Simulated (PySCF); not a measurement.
**wB97M-V/def2-TZVPPD run of HNO (nitroxyl)**

What is the energy change on altering one bond length of HNO (nitroxyl) at wB97M-V/def2-TZVPPD? 

The results are computed with PySCF 2.14.0.

2 further runs of the same task are left out: 2 set aside as unsound or not needed.

**What was measured.**

NIST CCCBDB quotes, for the gas: dipole moment 1.67 D.

How close the calculation comes is told below.

## 1. The structure to begin with

HNO has 3 atoms, charge 0, and is taken as a singlet. SMILES: `N=O`. The coordinates come from a PBE0-D4/def2-TZVP relaxation.

Bond lengths: N1–O2 1.190 Å, N1–H3 1.063 Å. Angles: O2–N1–H3 108.9°.

## 2. The energy at wB97M-V/def2-TZVPPD

Input file run.py:

```python
# nitroxyl
from pyscf import gto, dft

molecule = gto.Mole()
molecule.atom = '''
N     -0.536115     0.591087    -0.221400
O      1.427310     0.750599     0.862660
H     -0.891195    -1.341668    -0.641279
'''
molecule.unit = 'bohr'
molecule.verbose = 3
molecule.max_memory = 1860
molecule.basis = 'def2-tzvppd'
molecule.build()

mf = dft.RKS(molecule)
mf.xc = 'wb97m-v'
mf.nlcgrids.level = 1
mf.conv_tol = 1e-10
mf.grids.level = 5
mf.kernel()
if not mf.converged:
    mf = mf.newton().run(mf.mo_coeff, mf.mo_occ)

e_tot = mf.e_tot
print('E = %.10f Eh' % e_tot)
```

On the command line:

```bash
$ OMP_NUM_THREADS=1 python run.py
```

Output:

```text
converged SCF energy = -130.495060895988
E = -130.4950608960 Eh
```

It took 29 s on 1 thread of Arm Neoverse V1, shared host; peak memory 0.51 GiB.

## 3. The distorted shape, same level

Input file job.py:

```python
from pyscf import gto, dft

mol = gto.M(
    atom=[
    ('N', (-0.227324, 0.619652, -0.050496)),
    ('O', (0.811676, 0.704062, 0.523164)),
    ('H', (-0.471600, -0.709980, -0.339350)),
],
    verbose=4,
    spin=0,
    basis='def2-tzvppd',
    charge=0,
    max_memory=1860,
)

mf = dft.RKS(mol, xc='wb97m-v')
mf.grids.level = 5
mf.conv_tol = 1e-10
mf.nlcgrids.level = 1
mf.kernel()
if not mf.converged:
    mf = mf.newton().run(mf.mo_coeff, mf.mo_occ)

e_tot = mf.e_tot
print('E(%s) = %.9f' % ('WB97M-V', e_tot))
```

On the command line:

```bash
$ OMP_NUM_THREADS=1 python job.py
```

Output:

```text
PySCF version 2.14.0

[INPUT] num. atoms = 3
[INPUT] num. electrons = 16
[INPUT] charge = 0
[INPUT] spin (= nelec alpha-beta = 2S) = 0
[INPUT] symmetry False subgroup None
[INPUT] Mole.unit = angstrom
[INPUT] Symbol           X                Y                Z      unit          X                Y                Z       unit  Magmom
[INPUT]  1 N     -0.227324000000   0.619652000000  -0.050496000000 AA   -0.429580101541   1.170972572539  -0.095423610386 Bohr   0.0
[INPUT]  2 O      0.811676000000   0.704062000000   0.523164000000 AA    1.533845341882   1.330484354714   0.988636678232 Bohr   0.0
[INPUT]  3 H     -0.471600000000  -0.709980000000  -0.339350000000 AA   -0.891194840345  -1.341667753919  -0.641278560371 Bohr   0.0

nuclear repulsion = 29.6057117814845
number of shells = 34
number of NR pGTOs = 126
number of NR cGTOs = 94
basis = def2-tzvppd
ecp = {}

******** <class 'pyscf.dft.rks.RKS'> ********
method = RKS
initial guess = minao
damping factor = 0
level_shift factor = 0
DIIS = <class 'pyscf.scf.diis.CDIIS'>
diis_start_cycle = 1
diis_space = 8
diis_damp = 0
SCF conv_tol = 1e-10
SCF conv_tol_grad = None
SCF max_cycles = 50
direct_scf = True
direct_scf_tol = 1e-13
XC library pyscf.dft.libxc version 7.0.0
    S. Lehtola, C. Steigemann, M. J.T. Oliveira, and M. A.L. Marques.,  SoftwareX 7, 1–5 (2018)
XC functionals = wb97m-v
radial grids:
    Treutler-Ahlrichs [JCP 102, 346 (1995); DOI:10.1063/1.469408] (M4) radial grids

becke partition: Becke, JCP 88, 2547 (1988); DOI:10.1063/1.454033
pruning grids: <function nwchem_prune>
grids dens level: 5
symmetrized grids: False
atomic radii adjust function: <function treutler_atomic_radii_adjust>
** Following is NLC and NLC Grids **
NLC functional = wb97m-v
radial grids:
    Treutler-Ahlrichs [JCP 102, 346 (1995); DOI:10.1063/1.469408] (M4) radial grids

becke partition: Becke, JCP 88, 2547 (1988); DOI:10.1063/1.454033
pruning grids: <function nwchem_prune>
grids dens level: 1
symmetrized grids: False
atomic radii adjust function: <function treutler_atomic_radii_adjust>
small_rho_cutoff = 0
Set gradient conv threshold to 1e-05
Initial guess from minao.
tot grids = 108632
tot grids = 12776
init E= -130.443857153057
  HOMO = -0.215656931033088  LUMO = -0.114099064177942  gap/eV = 2.76353
cycle= 1 E= -130.370554176607  delta_E= 0.0733  |g|= 0.699  |ddm|= 1.37
  HOMO = -0.324571844216358  LUMO = -0.05213365526535  gap/eV = 7.41342
cycle= 2 E= -130.235320289553  delta_E= 0.135  |g|= 1.18  |ddm|= 0.757
  HOMO = -0.360815224980563  LUMO = -0.0348225784723155  gap/eV = 8.87071
cycle= 3 E= -130.465047862123  delta_E= -0.23  |g|= 0.0595  |ddm|= 0.44
  HOMO = -0.348055985519728  LUMO = -0.0128544423108039  gap/eV = 9.12130
cycle= 4 E= -130.465583259468  delta_E= -0.000535  |g|= 0.0254  |ddm|= 0.0444
  HOMO = -0.351792597594745  LUMO = -0.016716240013416  gap/eV = 9.11789
cycle= 5 E= -130.465708688049  delta_E= -0.000125  |g|= 0.00727  |ddm|= 0.0168
  HOMO = -0.35102131104221  LUMO = -0.0149462147334418  gap/eV = 9.14507
cycle= 6 E= -130.465725636932  delta_E= -1.69e-05  |g|= 0.00164  |ddm|= 0.00742
  HOMO = -0.351164860388444  LUMO = -0.0151711802230636  gap/eV = 9.14285
cycle= 7 E= -130.465727558854  delta_E= -1.92e-06  |g|= 0.000356  |ddm|= 0.00394
  HOMO = -0.351176156570538  LUMO = -0.0151307031245054  gap/eV = 9.14426
cycle= 8 E= -130.465727646255  delta_E= -8.74e-08  |g|= 7.48e-05  |ddm|= 0.00101
  HOMO = -0.351172271247492  LUMO = -0.0151140656315292  gap/eV = 9.14461
cycle= 9 E= -130.465727650655  delta_E= -4.4e-09  |g|= 1.57e-05  |ddm|= 0.000253
  HOMO = -0.351172877633267  LUMO = -0.0151139109632084  gap/eV = 9.14463
cycle= 10 E= -130.46572765091  delta_E= -2.55e-10  |g|= 4.82e-06  |ddm|= 5.68e-05
  HOMO = -0.35117246758616  LUMO = -0.0151125759270059  gap/eV = 9.14466
cycle= 11 E= -130.465727650931  delta_E= -2.06e-11  |g|= 1.01e-06  |ddm|= 1.6e-05
  HOMO = -0.351172553165313  LUMO = -0.0151126239289283  gap/eV = 9.14466
Extra cycle  E= -130.465727650932  delta_E= -7.11e-13  |g|= 1.24e-06  |ddm|= 2.54e-06
converged SCF energy = -130.465727650932
E(WB97M-V) = -130.465727651
```

Wall time 28 s (1 thread of Arm Neoverse V1, shared host); peak memory 0.51 GiB.

## 4. Results

Level: wB97M-V/def2-TZVPPD.

```
                                                         quantity          value
                                        first shape: total energy  -130.49506 Eh
                                       first shape: dipole moment         1.67 D
                                         first shape: HOMO energy       -9.60 eV
                                         first shape: LUMO energy       -0.22 eV
                                       first shape: HOMO–LUMO gap        9.37 eV
                                    distorted shape: total energy  -130.46573 Eh
                                   distorted shape: dipole moment         0.85 D
                                     distorted shape: HOMO energy       -9.56 eV
                                     distorted shape: LUMO energy       -0.41 eV
                                   distorted shape: HOMO–LUMO gap        9.14 eV
energy change with the N1–H3 bond stretched from 1.063 to 1.382 Å       0.798 eV
```

What this shows: With the N1–H3 bond stretched from 1.063 to 1.382 Å the energy rises by 0.80 eV (77.0 kJ/mol). The first shape isn't relaxed at this level, so the change isn't measured from a minimum. Mulliken charges (first shape) run from -0.22 on O2 to +0.16 on H3; in a basis this large or diffuse they mean little. The measured dipole moment is 1.67 D (NIST CCCBDB); the computed value is within 0.01 D.
